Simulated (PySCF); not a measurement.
# TPSS/cc-pVDZ run of SCl2O2 (sulfuryl chloride)

Aim: the vertical ionisation energy of SCl2O2 (sulfuryl chloride) at TPSS/cc-pVDZ, from 2 runs. 

Program for the calculation: PySCF 2.14.0.

2 further runs of the same task are left out: 1 that didn't finish, 1 set aside as unsound or not needed.

**The experiment to reproduce.**

NIST CCCBDB quotes, for the gas: dipole moment 1.81 D.

The runs below are set against these values where they give the same quantity.

## Step 1: The structure to begin with

The species is SCl2O2 (5 atoms), meant as a singlet with charge 0. As SMILES, `O=S(=O)(Cl)Cl`. The coordinates come from a PBE0-D4/def2-TZVP relaxation.

Bond lengths: O1–S2 1.415 Å, S2–O3 1.416 Å, S2–Cl4 2.013 Å, S2–Cl5 2.013 Å. Angles: O1–S2–O3 123.0°, O1–S2–Cl4 107.8°, O1–S2–Cl5 107.8°, O3–S2–Cl4 107.8°, O3–S2–Cl5 107.8°, Cl4–S2–Cl5 100.5°.

## Step 2: The energy at TPSS/cc-pVDZ

mol.xyz

```xyz
5
Cl2O2S
O      0.866100     0.300300    -1.246600
S     -0.068500     0.126800    -0.197800
O     -1.381700     0.653700    -0.241000
Cl    -0.209600    -1.845200     0.179900
Cl     0.793700     0.764400     1.505600
```

calc.py

```python
from pyscf import gto, dft

mol = gto.M(
    atom='mol.xyz',
    verbose=3,
    max_memory=1860,
    basis='cc-pvdz',
    charge=0,
    spin=0,
)

mf = dft.RKS(mol, xc='tpss')
mf.conv_tol = 1e-10
mf.grids.level = 5
mf.kernel()
if not mf.converged:
    mf = mf.newton().run(mf.mo_coeff, mf.mo_occ)

e_tot = mf.e_tot
print('E(%s) = %.9f' % ('TPSS', e_tot))
```

On the command line:

```
OMP_NUM_THREADS=1 python calc.py
```

Log:

```text
converged SCF energy = -1469.04987309881
E(TPSS) = -1469.049873099
```

Wall time 35 s (1 thread of Arm Neoverse V1, shared host); peak memory 0.43 GiB.

## Step 3: The doublet cation at the same level

run.py

```python
from pyscf import gto, dft

molecule = gto.M(
    atom=[
    ('O', (0.866100, 0.300300, -1.246600)),
    ('S', (-0.068500, 0.126800, -0.197800)),
    ('O', (-1.381700, 0.653700, -0.241000)),
    ('Cl', (-0.209600, -1.845200, 0.179900)),
    ('Cl', (0.793700, 0.764400, 1.505600)),
],
    verbose=3,
    max_memory=1860,
    spin=1,
    charge=1,
    basis='cc-pvdz',
)

mf = dft.UKS(molecule)
mf.xc = 'tpss'
mf.grids.level = 5
mf.conv_tol = 1e-10
mf.kernel()
if not mf.converged:
    mf = mf.newton().run(mf.mo_coeff, mf.mo_occ)

energy = mf.e_tot
print('E = %.10f Eh' % energy)
```

On the command line:

```
OMP_NUM_THREADS=1 python run.py
```

Log:

```text
WARN: HOMO -0.33180230540406 >= LUMO -0.331802305404059

WARN: HOMO -0.378649606080435 >= LUMO -0.378081422735868

converged SCF energy = -1468.63068999414  <S^2> = 0.75413467  2S+1 = 2.0041304
E = -1468.6306899941 Eh
```

Wall time 1.8 min (1 thread of Arm Neoverse V1, shared host); peak memory 0.48 GiB.

## Step 4: What came out

At TPSS/cc-pVDZ:

| quantity | value |
| --- | --- |
| singlet SCl2O2: total energy | -1469.04987 Eh |
| singlet SCl2O2: dipole moment | 1.20 D |
| singlet SCl2O2: HOMO energy | -8.17 eV |
| singlet SCl2O2: LUMO energy | -3.65 eV |
| singlet SCl2O2: HOMO–LUMO gap | 4.52 eV |
| doublet cation: total energy | -1468.63069 Eh |
| doublet cation: HOMO energy (highest over α and β) | -14.75 eV |
| doublet cation: LUMO energy (lowest over α and β) | -14.62 eV |
| doublet cation: ⟨S²⟩ | 0.754 |
| vertical ionisation energy (to the doublet cation) | 11.407 eV |

What this shows: Removing an electron at fixed nuclei costs 11.41 eV (1101 kJ/mol). The negative HOMO energy of the first species, 8.17 eV, lies 3.23 eV below that difference. At TPSS/cc-pVDZ: The measured dipole moment is 1.81 D (NIST CCCBDB); the computed value is 0.61 D (34 %) too low.
